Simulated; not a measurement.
# BeH₃− (singlet): wB97M-V, B2PLYP, RKS PBE0, RPA-PBE over a scan of the scale of all distances, 6-31++G**, part 2 of 3

Gaussian basis; 6-31++G**, all electrons in the functionals, frozen cores in the correlation of double hybrids and RPA. The steps go on from the part before.

## (9) wB97M-V, 2.387

Contents of in.yaml:

```yaml
crystal:
  periodic: [false, false, false]
  atoms:
    - {symbol: Be, position_ang: [0.000000, 0.000000, 0.000000]}
    - {symbol: H, position_ang: [3.402459, 0.034120, 0.000000]}
    - {symbol: H, position_ang: [-1.730779, 2.929546, -0.007638]}
    - {symbol: H, position_ang: [-1.671681, -2.963667, 0.007638]}
basis:
  gaussian: {orbitals: "6-31++G**"}
total_charge: -1
magnetization: {spin_polarized: true, initial_magnetization: 0}
hamiltonian: {xc: {name: wB97M-V}}
output: {forces: true, orbitals: {seedname: orbitals}}
```

Run with:

```console
$ dft run in.yaml --threads 1 --pin off --events-out ev --progress --plain --max-ram 2393MiB
```

Standard output:

```text
Functional definition: wB97M-V
  name "wB97M-V"
  cite "Mardirossian & Head-Gordon, J. Chem. Phys. 144, 214110 (2016) doi:10.1063/1.4952647"
  cite "Becke, J. Chem. Phys. 107, 8554 (1997) doi:10.1063/1.475007"
  cite "Vydrov & Van Voorhis, J. Chem. Phys. 133, 244103 (2010) doi:10.1063/1.3521275"
  # Of w^i u^j: cxij and so on, Table III.
  parameter omega = 0.3/bohr
  parameter cx = 0.15
  parameter cx01 = 1.007
  parameter cx10 = 0.259
  parameter css00 = 0.443
  parameter css04 = -1.437
  parameter css10 = -4.535
  parameter css20 = -3.390
  parameter css43 = 4.278
  parameter cos00 = 1.000
  parameter cos10 = 1.358
  parameter cos20 = 2.924
  parameter cos21 = -8.812
  parameter cos60 = -1.390
  parameter cos61 = 9.142
  parameter b = 6.0
  parameter c = 0.01
  gx(w, u) = 1 - cx + cx01*u + cx10*w
  gss(w, u) = css00 + css04*u^4 + css10*w + css20*w^2 + css43*w^4*u^3
  gos(w, u) = cos00 + cos10*w + (cos20 + cos21*u)*w^2 + (cos60 + cos61*u)*w^6
  exchange = spin_sum(e_x_unif_sr(omega)*gx(b97_w, b97_u_x)) + cx*exact_x_sr(omega) + exact_x_lr(omega)
  correlation = spin_sum(e_c_pw_mod_same_spin*gss(b97_w, b97_u_same))
      + integral(e_c_pw_mod_opposite_spin*gos(b97_w_opposite, b97_u_opposite)) + vv10(b, c)
326 factors; integrals over basis functions are off by at most 7.4e-4 eV
113 factors; integrals over basis functions are off by at most 1.1e-4 eV
mean field evaluation 1: about -438.2163 eV, gradient 6.7e0 eV
mean field evaluation 2: about -438.9796 eV, gradient 3.1e0 eV
mean field evaluation 4: about -439.1646 eV, gradient 2.4e-1 eV
mean field evaluation 8: about -439.1681 eV, gradient 1.4e-2 eV
mean field evaluation 16: about -439.3729 eV, gradient 1.3e0 eV
mean field evaluation 32: about -440.4434 eV, gradient 3.3e-5 eV
mean field evaluation 64: about -440.4434 eV, gradient 9.3e-3 eV
mean field evaluation 96: about -440.4434 eV, gradient 3.3e-5 eV
mean field evaluation 128: about -440.4345 eV, gradient 3.6e-1 eV
mean field -440.44339478 eV, -16.1859962151 hartree, gradient 5.1e-6 eV, S^2 1.093166; 6 other end points of the search recorded, 0 dependent functions left out
the calculation of the forces begins
reference -440.44345605 eV, -16.1859984664 hartree; 4, 4 occupied and 33, 33 virtual orbitals, 326 factors
Total energy: -440.44345605 eV, -16.1859984664 hartree
Atom 0 at     0.000000     0.000000     0.000000 Å, force    -0.301282    -0.003021     0.000000 eV/Å
Atom 1 at     3.402459     0.034120     0.000000 Å, force    -0.114299    -0.001146    -0.000000 eV/Å
Atom 2 at    -1.730779     2.929546    -0.007638 Å, force     0.210687    -0.286776     0.000749 eV/Å
Atom 3 at    -1.671681    -2.963667     0.007638 Å, force     0.204894     0.290943    -0.000749 eV/Å
Dipole moment:     1.270480     0.012741    -0.000000 e Å
```

It took 25 s on 1 thread of Arm Neoverse V1, shared host.

From the report: ⟨S²⟩ of the determinant 1.093 (pure singlet: 0.00). The determinant is far from a pure spin state, so its energy mixes those of several spin states (harmless only where they are near-degenerate, as at dissociation).

From 1.000: +830.5 kJ/mol.

## (10) B2PLYP, 0.867

Contents of in.yaml:

```yaml
crystal:
  periodic: [false, false, false]
  atoms:
    - {symbol: Be, position_ang: [0.000000, 0.000000, 0.000000]}
    - {symbol: H, position_ang: [1.235833, 0.012393, 0.000000]}
    - {symbol: H, position_ang: [-0.628649, 1.064062, -0.002774]}
    - {symbol: H, position_ang: [-0.607184, -1.076455, 0.002774]}
basis:
  gaussian: {orbitals: "6-31++G**"}
total_charge: -1
hamiltonian: {xc: {name: B2PLYP}}
correlation: {electrons: outside_noble_gas}
```

Launched as before.

Standard output (excerpt; [...] marks lines left out):

```text
Functional definition: B2PLYP
  name "B2PLYP"
  cite "Grimme, J. Chem. Phys. 124, 034108 (2006) doi:10.1063/1.2148954"
  cite "Becke, Phys. Rev. A 38, 3098 (1988) doi:10.1103/PhysRevA.38.3098"
  cite "Lee, Yang & Parr, Phys. Rev. B 37, 785 (1988) doi:10.1103/PhysRevB.37.785"
[...]
329 factors; integrals over basis functions are off by at most 1.2e-3 eV
[...]
mean field -447.41453777 eV, -16.4421809947 hartree, gradient 6.6e-6 eV, S^2 0.000000; 0 other end points of the search recorded, 0 dependent functions left out
1 core orbitals not correlated: weight in the atoms' cores, before any rotation towards them, 1.000 or more for the frozen orbitals, at most 0.000 for the correlated occupied ones
reference -447.41468909 eV, -16.4421865553 hartree; 3, 3 occupied and 33, 33 virtual orbitals, 329 factors
second order -2.66649402 eV of doubles, -0.00000000 eV of singles
Total energy: -448.13464247 eV, -16.4686443543 hartree
```

Wall time 0.66 s (1 thread of Arm Neoverse V1, shared host).

## (11) B2PLYP, 1.000

Contents of in.yaml:

```yaml
crystal:
  periodic: [false, false, false]
  atoms:
    - {symbol: Be, position_ang: [0.000000, 0.000000, 0.000000]}
    - {symbol: H, position_ang: [1.425412, 0.014294, 0.000000]}
    - {symbol: H, position_ang: [-0.725085, 1.227292, -0.003200]}
    - {symbol: H, position_ang: [-0.700327, -1.241586, 0.003200]}
basis:
  gaussian: {orbitals: "6-31++G**"}
total_charge: -1
hamiltonian: {xc: {name: B2PLYP}}
correlation: {electrons: outside_noble_gas}
```

Same command.

Standard output (excerpt; [...] marks lines left out):

```text
Functional definition: B2PLYP
  name "B2PLYP"
  cite "Grimme, J. Chem. Phys. 124, 034108 (2006) doi:10.1063/1.2148954"
  cite "Becke, Phys. Rev. A 38, 3098 (1988) doi:10.1103/PhysRevA.38.3098"
  cite "Lee, Yang & Parr, Phys. Rev. B 37, 785 (1988) doi:10.1103/PhysRevB.37.785"
[...]
329 factors; integrals over basis functions are off by at most 1.8e-3 eV
[...]
mean field -448.17030011 eV, -16.4699547483 hartree, gradient 1.3e-6 eV, S^2 0.000000; 0 other end points of the search recorded, 0 dependent functions left out
1 core orbitals not correlated: weight in the atoms' cores, before any rotation towards them, 1.000 or more for the frozen orbitals, at most 0.000 for the correlated occupied ones
reference -448.17043280 eV, -16.4699596245 hartree; 3, 3 occupied and 33, 33 virtual orbitals, 329 factors
second order -2.51850826 eV of doubles, -0.00000000 eV of singles
Total energy: -448.85043003 eV, -16.4949490618 hartree
```

Wall time 0.63 s (1 thread of Arm Neoverse V1, shared host).

## (12) B2PLYP, 1.108

Contents of in.yaml:

```yaml
crystal:
  periodic: [false, false, false]
  atoms:
    - {symbol: Be, position_ang: [0.000000, 0.000000, 0.000000]}
    - {symbol: H, position_ang: [1.579357, 0.015838, 0.000000]}
    - {symbol: H, position_ang: [-0.803395, 1.359840, -0.003546]}
    - {symbol: H, position_ang: [-0.775962, -1.375678, 0.003546]}
basis:
  gaussian: {orbitals: "6-31++G**"}
total_charge: -1
hamiltonian: {xc: {name: B2PLYP}}
correlation: {electrons: outside_noble_gas}
```

Launched as before.

Standard output (excerpt; [...] marks lines left out):

```text
Functional definition: B2PLYP
  name "B2PLYP"
  cite "Grimme, J. Chem. Phys. 124, 034108 (2006) doi:10.1063/1.2148954"
  cite "Becke, Phys. Rev. A 38, 3098 (1988) doi:10.1103/PhysRevA.38.3098"
  cite "Lee, Yang & Parr, Phys. Rev. B 37, 785 (1988) doi:10.1103/PhysRevB.37.785"
[...]
332 factors; integrals over basis functions are off by at most 1.8e-3 eV
[...]
mean field -447.85201016 eV, -16.4582578084 hartree, gradient 1.4e-6 eV, S^2 0.000000; 0 other end points of the search recorded, 0 dependent functions left out
1 core orbitals not correlated: weight in the atoms' cores, before any rotation towards them, 1.000 or more for the frozen orbitals, at most 0.000 for the correlated occupied ones
reference -447.85214209 eV, -16.4582626569 hartree; 3, 3 occupied and 33, 33 virtual orbitals, 332 factors
second order -2.44735418 eV of doubles, -0.00000000 eV of singles
Total energy: -448.51292772 eV, -16.4825460808 hartree
```

Run time: 0.58 s. Hardware: 1 thread of Arm Neoverse V1, shared host.

From 1.000: +32.6 kJ/mol.

## (13) B2PLYP, 1.275

Contents of in.yaml:

```yaml
crystal:
  periodic: [false, false, false]
  atoms:
    - {symbol: Be, position_ang: [0.000000, 0.000000, 0.000000]}
    - {symbol: H, position_ang: [1.817401, 0.018225, 0.000000]}
    - {symbol: H, position_ang: [-0.924484, 1.564797, -0.004080]}
    - {symbol: H, position_ang: [-0.892917, -1.583023, 0.004080]}
basis:
  gaussian: {orbitals: "6-31++G**"}
total_charge: -1
hamiltonian: {xc: {name: B2PLYP}}
correlation: {electrons: outside_noble_gas}
```

Same command.

Standard output (excerpt; [...] marks lines left out):

```text
Functional definition: B2PLYP
  name "B2PLYP"
  cite "Grimme, J. Chem. Phys. 124, 034108 (2006) doi:10.1063/1.2148954"
  cite "Becke, Phys. Rev. A 38, 3098 (1988) doi:10.1103/PhysRevA.38.3098"
  cite "Lee, Yang & Parr, Phys. Rev. B 37, 785 (1988) doi:10.1103/PhysRevB.37.785"
[...]
329 factors; integrals over basis functions are off by at most 1.5e-3 eV
[...]
mean field -446.59656932 eV, -16.4121212085 hartree, gradient 6.7e-6 eV, S^2 0.000000; 0 other end points of the search recorded, 0 dependent functions left out
1 core orbitals not correlated: weight in the atoms' cores, before any rotation towards them, 1.000 or more for the frozen orbitals, at most 0.000 for the correlated occupied ones
reference -446.59670462 eV, -16.4121261806 hartree; 3, 3 occupied and 33, 33 virtual orbitals, 329 factors
second order -2.42670492 eV of doubles, -0.00000000 eV of singles
Total energy: -447.25191495 eV, -16.4362047161 hartree
```

Run time: 0.57 s. Hardware: 1 thread of Arm Neoverse V1, shared host.

From 1.000: +154.2 kJ/mol.

## (14) B2PLYP, 1.515

Contents of in.yaml:

```yaml
crystal:
  periodic: [false, false, false]
  atoms:
    - {symbol: Be, position_ang: [0.000000, 0.000000, 0.000000]}
    - {symbol: H, position_ang: [2.159500, 0.021656, 0.000000]}
    - {symbol: H, position_ang: [-1.098504, 1.859348, -0.004848]}
    - {symbol: H, position_ang: [-1.060996, -1.881003, 0.004848]}
basis:
  gaussian: {orbitals: "6-31++G**"}
total_charge: -1
hamiltonian: {xc: {name: B2PLYP}}
correlation: {electrons: outside_noble_gas}
```

Same command.

Standard output (excerpt; [...] marks lines left out):

```text
Functional definition: B2PLYP
  name "B2PLYP"
  cite "Grimme, J. Chem. Phys. 124, 034108 (2006) doi:10.1063/1.2148954"
  cite "Becke, Phys. Rev. A 38, 3098 (1988) doi:10.1103/PhysRevA.38.3098"
  cite "Lee, Yang & Parr, Phys. Rev. B 37, 785 (1988) doi:10.1103/PhysRevB.37.785"
[...]
323 factors; integrals over basis functions are off by at most 1.6e-3 eV
[...]
mean field -444.27018325 eV, -16.3266280974 hartree, gradient 5.2e-6 eV, S^2 0.000000; 0 other end points of the search recorded, 0 dependent functions left out
1 core orbitals not correlated: weight in the atoms' cores, before any rotation towards them, 1.000 or more for the frozen orbitals, at most 0.000 for the correlated occupied ones
reference -444.27032411 eV, -16.3266332737 hartree; 3, 3 occupied and 33, 33 virtual orbitals, 323 factors
second order -2.59778521 eV of doubles, -0.00000000 eV of singles
Total energy: -444.97172611 eV, -16.3524093220 hartree
```

Run time: 0.54 s. Hardware: 1 thread of Arm Neoverse V1, shared host.

From 1.000: +374.2 kJ/mol.

## (15) B2PLYP, 1.764

Contents of in.yaml:

```yaml
crystal:
  periodic: [false, false, false]
  atoms:
    - {symbol: Be, position_ang: [0.000000, 0.000000, 0.000000]}
    - {symbol: H, position_ang: [2.514427, 0.025215, 0.000000]}
    - {symbol: H, position_ang: [-1.279051, 2.164943, -0.005645]}
    - {symbol: H, position_ang: [-1.235377, -2.190158, 0.005645]}
basis:
  gaussian: {orbitals: "6-31++G**"}
total_charge: -1
magnetization: {spin_polarized: true, initial_magnetization: 0}
hamiltonian: {xc: {name: B2PLYP}}
correlation: {electrons: outside_noble_gas}
```

The command is unchanged.

Standard output (excerpt; [...] marks lines left out):

```text
Functional definition: B2PLYP
  name "B2PLYP"
  cite "Grimme, J. Chem. Phys. 124, 034108 (2006) doi:10.1063/1.2148954"
  cite "Becke, Phys. Rev. A 38, 3098 (1988) doi:10.1103/PhysRevA.38.3098"
  cite "Lee, Yang & Parr, Phys. Rev. B 37, 785 (1988) doi:10.1103/PhysRevB.37.785"
[...]
323 factors; integrals over basis functions are off by at most 5.7e-4 eV
[...]
mean field -442.02169242 eV, -16.2439975834 hartree, gradient 3.2e-6 eV, S^2 0.363821; 9 other end points of the search recorded, 0 dependent functions left out
1 core orbitals not correlated: weight in the atoms' cores, before any rotation towards them, 1.000 or more for the frozen orbitals, at most 0.000 for the correlated occupied ones
reference -442.02184593 eV, -16.2440032247 hartree; 3, 3 occupied and 33, 33 virtual orbitals, 323 factors
second order -2.49453302 eV of doubles, -0.00000000 eV of singles
Total energy: -442.69536984 eV, -16.2687547721 hartree
```

It took 2.9 s on 1 thread of Arm Neoverse V1, shared host.

From the report: ⟨S²⟩ of the determinant 0.364 (pure singlet: 0.00).

From 1.000: +593.9 kJ/mol.

## (16) B2PLYP, 2.017

Contents of in.yaml:

```yaml
crystal:
  periodic: [false, false, false]
  atoms:
    - {symbol: Be, position_ang: [0.000000, 0.000000, 0.000000]}
    - {symbol: H, position_ang: [2.875057, 0.028831, 0.000000]}
    - {symbol: H, position_ang: [-1.462497, 2.475448, -0.006454]}
    - {symbol: H, position_ang: [-1.412560, -2.504280, 0.006454]}
basis:
  gaussian: {orbitals: "6-31++G**"}
total_charge: -1
magnetization: {spin_polarized: true, initial_magnetization: 0}
hamiltonian: {xc: {name: B2PLYP}}
correlation: {electrons: outside_noble_gas}
```

The command is unchanged.

Standard output (excerpt; [...] marks lines left out):

```text
Functional definition: B2PLYP
  name "B2PLYP"
  cite "Grimme, J. Chem. Phys. 124, 034108 (2006) doi:10.1063/1.2148954"
  cite "Becke, Phys. Rev. A 38, 3098 (1988) doi:10.1103/PhysRevA.38.3098"
  cite "Lee, Yang & Parr, Phys. Rev. B 37, 785 (1988) doi:10.1103/PhysRevB.37.785"
[...]
323 factors; integrals over basis functions are off by at most 7.4e-4 eV
[...]
mean field -440.74995989 eV, -16.1972622750 hartree, gradient 1.3e-6 eV, S^2 1.038440; 8 other end points of the search recorded, 0 dependent functions left out
1 core orbitals not correlated: weight in the atoms' cores, before any rotation towards them, 1.000 or more for the frozen orbitals, at most 0.000 for the correlated occupied ones
reference -440.75012513 eV, -16.1972683474 hartree; 3, 3 occupied and 33, 33 virtual orbitals, 323 factors
second order -1.85181039 eV of doubles, -0.00000000 eV of singles
Total energy: -441.25011394 eV, -16.2156425972 hartree
```

Run time: 3.6 s. Hardware: 1 thread of Arm Neoverse V1, shared host.

From the report: ⟨S²⟩ of the determinant 1.038 (pure singlet: 0.00). The determinant is far from a pure spin state, so its energy mixes those of several spin states (harmless only where they are near-degenerate, as at dissociation).

From 1.000: +733.3 kJ/mol.

## (17) B2PLYP, 2.387

Contents of in.yaml:

```yaml
crystal:
  periodic: [false, false, false]
  atoms:
    - {symbol: Be, position_ang: [0.000000, 0.000000, 0.000000]}
    - {symbol: H, position_ang: [3.402459, 0.034120, 0.000000]}
    - {symbol: H, position_ang: [-1.730779, 2.929546, -0.007638]}
    - {symbol: H, position_ang: [-1.671681, -2.963667, 0.007638]}
basis:
  gaussian: {orbitals: "6-31++G**"}
total_charge: -1
magnetization: {spin_polarized: true, initial_magnetization: 0}
hamiltonian: {xc: {name: B2PLYP}}
correlation: {electrons: outside_noble_gas}
```

Launched as before.

Standard output (excerpt; [...] marks lines left out):

```text
Functional definition: B2PLYP
  name "B2PLYP"
  cite "Grimme, J. Chem. Phys. 124, 034108 (2006) doi:10.1063/1.2148954"
  cite "Becke, Phys. Rev. A 38, 3098 (1988) doi:10.1103/PhysRevA.38.3098"
  cite "Lee, Yang & Parr, Phys. Rev. B 37, 785 (1988) doi:10.1103/PhysRevB.37.785"
[...]
326 factors; integrals over basis functions are off by at most 7.4e-4 eV
[...]
mean field -440.01541075 eV, -16.1702680918 hartree, gradient 1.1e-6 eV, S^2 1.234944; 14 other end points of the search recorded, 0 dependent functions left out
1 core orbitals not correlated: weight in the atoms' cores, before any rotation towards them, 1.000 or more for the frozen orbitals, at most 0.000 for the correlated occupied ones
reference -440.01558333 eV, -16.1702744341 hartree; 3, 3 occupied and 33, 33 virtual orbitals, 326 factors
second order -1.69611505 eV of doubles, -0.00000000 eV of singles
Total energy: -440.47353439 eV, -16.1871038252 hartree
```

Run time: 4.5 s. Hardware: 1 thread of Arm Neoverse V1, shared host.

From the report: ⟨S²⟩ of the determinant 1.235 (pure singlet: 0.00). The determinant is far from a pure spin state, so its energy mixes those of several spin states (harmless only where they are near-degenerate, as at dissociation).

From 1.000: +808.2 kJ/mol.

## (18) RKS PBE0, 1.764

Contents of in.yaml:

```yaml
crystal:
  periodic: [false, false, false]
  atoms:
    - {symbol: Be, position_ang: [0.000000, 0.000000, 0.000000]}
    - {symbol: H, position_ang: [2.514427, 0.025215, 0.000000]}
    - {symbol: H, position_ang: [-1.279051, 2.164943, -0.005645]}
    - {symbol: H, position_ang: [-1.235377, -2.190158, 0.005645]}
basis:
  gaussian: {orbitals: "6-31++G**"}
total_charge: -1
hamiltonian: {xc: {name: PBE0}}
```

Same command.

Standard output (excerpt; [...] marks lines left out):

```text
Functional definition: PBE0
  name "PBE0"
  cite "Adamo & Barone, J. Chem. Phys. 110, 6158 (1999) doi:10.1063/1.478522"
  cite "Perdew, Burke & Ernzerhof, Phys. Rev. Lett. 77, 3865 (1996) doi:10.1103/PhysRevLett.77.3865"
  parent pbe
[...]
354 factors; their error is unknown
[...]
mean field -442.91966281 eV, -16.2769973866 hartree, gradient 7.7e-6 eV, S^2 0.000000; 0 other end points of the search recorded, 0 dependent functions left out
reference -442.91969696 eV, -16.2769986416 hartree; 4, 4 occupied and 33, 33 virtual orbitals, 354 factors
Total energy: -442.91969696 eV, -16.2769986416 hartree
```

It took 0.33 s on 1 thread of Arm Neoverse V1, shared host.

## (19) RKS PBE0, 2.017

Contents of in.yaml:

```yaml
crystal:
  periodic: [false, false, false]
  atoms:
    - {symbol: Be, position_ang: [0.000000, 0.000000, 0.000000]}
    - {symbol: H, position_ang: [2.875057, 0.028831, 0.000000]}
    - {symbol: H, position_ang: [-1.462497, 2.475448, -0.006454]}
    - {symbol: H, position_ang: [-1.412560, -2.504280, 0.006454]}
basis:
  gaussian: {orbitals: "6-31++G**"}
total_charge: -1
hamiltonian: {xc: {name: PBE0}}
```

The command is unchanged.

Standard output (excerpt; [...] marks lines left out):

```text
Functional definition: PBE0
  name "PBE0"
  cite "Adamo & Barone, J. Chem. Phys. 110, 6158 (1999) doi:10.1063/1.478522"
  cite "Perdew, Burke & Ernzerhof, Phys. Rev. Lett. 77, 3865 (1996) doi:10.1103/PhysRevLett.77.3865"
  parent pbe
[...]
354 factors; their error is unknown
[...]
mean field -441.18764495 eV, -16.2133469042 hartree, gradient 5.9e-6 eV, S^2 0.000000; 0 other end points of the search recorded, 0 dependent functions left out
reference -441.18768268 eV, -16.2133482907 hartree; 4, 4 occupied and 33, 33 virtual orbitals, 354 factors
Total energy: -441.18768268 eV, -16.2133482907 hartree
```

Run time: 0.33 s. Hardware: 1 thread of Arm Neoverse V1, shared host.

## (20) RKS PBE0, 2.387

Contents of in.yaml:

```yaml
crystal:
  periodic: [false, false, false]
  atoms:
    - {symbol: Be, position_ang: [0.000000, 0.000000, 0.000000]}
    - {symbol: H, position_ang: [3.402459, 0.034120, 0.000000]}
    - {symbol: H, position_ang: [-1.730779, 2.929546, -0.007638]}
    - {symbol: H, position_ang: [-1.671681, -2.963667, 0.007638]}
basis:
  gaussian: {orbitals: "6-31++G**"}
total_charge: -1
hamiltonian: {xc: {name: PBE0}}
```

Launched as before.

Standard output (excerpt; [...] marks lines left out):

```text
Functional definition: PBE0
  name "PBE0"
  cite "Adamo & Barone, J. Chem. Phys. 110, 6158 (1999) doi:10.1063/1.478522"
  cite "Perdew, Burke & Ernzerhof, Phys. Rev. Lett. 77, 3865 (1996) doi:10.1103/PhysRevLett.77.3865"
  parent pbe
[...]
354 factors; their error is unknown
[...]
mean field -439.59464344 eV, -16.1548051784 hartree, gradient 4.8e-5 eV, S^2 0.000000; 0 other end points of the search recorded, 0 dependent functions left out
reference -439.59468651 eV, -16.1548067611 hartree; 4, 4 occupied and 33, 33 virtual orbitals, 354 factors
Total energy: -439.59468651 eV, -16.1548067611 hartree
```

Wall time 0.36 s (1 thread of Arm Neoverse V1, shared host).

## (21) RPA-PBE, 0.867

Contents of in.yaml:

```yaml
crystal:
  periodic: [false, false, false]
  atoms:
    - {symbol: Be, position_ang: [0.000000, 0.000000, 0.000000]}
    - {symbol: H, position_ang: [1.235833, 0.012393, 0.000000]}
    - {symbol: H, position_ang: [-0.628649, 1.064062, -0.002774]}
    - {symbol: H, position_ang: [-0.607184, -1.076455, 0.002774]}
basis:
  gaussian: {orbitals: "6-31++G**"}
total_charge: -1
hamiltonian: {xc: {name: PBE}}
correlation: {method: rpa, electrons: outside_noble_gas}
```

The command is unchanged.

Standard output (excerpt; [...] marks lines left out):

```text
Functional definition: PBE
  name "PBE"
  cite "Perdew, Burke & Ernzerhof, Phys. Rev. Lett. 77, 3865 (1996) doi:10.1103/PhysRevLett.77.3865"
  parent pbe
[...]
329 factors; integrals over basis functions are off by at most 1.2e-3 eV
[...]
mean field -447.69675473 eV, -16.4525522767 hartree, gradient 1.2e-6 eV, S^2 0.000000; 0 other end points of the search recorded, 0 dependent functions left out
1 core orbitals not correlated: weight in the atoms' cores, before any rotation towards them, 1.000 or more for the frozen orbitals, at most 0.000 for the correlated occupied ones
reference -443.65754075 eV, -16.3041139006 hartree; 3, 3 occupied and 33, 33 virtual orbitals, 329 factors
Total energy: -448.57889917 eV, -16.4849704867 hartree
```

It took 0.57 s on 1 thread of Arm Neoverse V1, shared host.

(Part 2 of 3 ends here.)
